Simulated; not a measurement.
Ladder of methods for the elastic constant C44 of bcc Cs

Reference value: 1.6 GPa (measured, temperature not stated, no zero-point or thermal correction; as tabulated in arXiv:1601.06701).

```csv
level (code),value (GPa),cell (Å³/atom),difference (%)
LDA,1.70,95.63,+6.2
PBE,1.37,116.89,-14.4
PBEsol,1.48,108.68,-7.5
r²SCAN,1.23,123.41,-23
HSE06,1.20,121.81,-25
```

The reference's temperature isn't stated, so close values are not ranked against it. The largest difference is that of HSE06 (-25 %).

The measured value isn't corrected to a static lattice, so vibrations enter the comparison. A static lattice is as a rule stiffer than a warm one, by over a tenth in soft solids.  HSE06: hybrids on metals are sensitive to the k mesh, which was 8×8×8 here against 16×16×16 for the other levels, so its small gap to r²SCAN may not be real. Each level is taken at its own relaxed cell. Cutoffs and k meshes differ between the levels. The program's density-functional and Hartree–Fock values are scalar-relativistic unless marked +SOC, with PAW data made under PBE.

Differences are worked out from the printed values.

The program is a first-principles code.
